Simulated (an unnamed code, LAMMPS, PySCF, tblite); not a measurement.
**Ladder of methods for the equilibrium lattice constant a of rock-salt LiCl**

Reference value: 5.07 Å (measured, static lattice: zero-point anharmonic expansion removed, our sources range from 5.056 to 5.072; as tabulated in Mejia-Rodriguez and Trickey (2018), arXiv:1807.09216).

Put these levels in order of the equilibrium lattice constant a that they give for rock-salt LiCl, smallest first: CCSD(T) (PySCF), GFN1-xTB (tblite), PBE (unnamed code), ionic model joung2008 (rigid ions, set for SPC/E water, LAMMPS).

GFN1-xTB (4.903 Å), CCSD(T) (5.061 ± 0.026 Å), PBE (5.150 Å), ionic model joung2008 (5.203 Å)

Errors against the reference: ionic model joung2008 +2.62 %, GFN1-xTB -3.29 %, PBE +1.58 %, CCSD(T) -0.18 % (smaller than its own bar).

A ± on a computed value is a rough bar: the spread of its extrapolation, a floor set from checks against published values, or a statistical error. GFN1-xTB: the method was fitted mainly to molecules. GFN1-xTB: the run uses a supercell at the zone centre in place of a k mesh. The unnamed code's density-functional and Hartree–Fock values are scalar-relativistic unless marked +SOC, with PAW data made under PBE.

Empirical potentials (ionic model joung2008) are fitted to chosen data: where that held the value shown, agreement is built in, and what lay outside the fit can be far off.

Differences are worked out from the printed values.
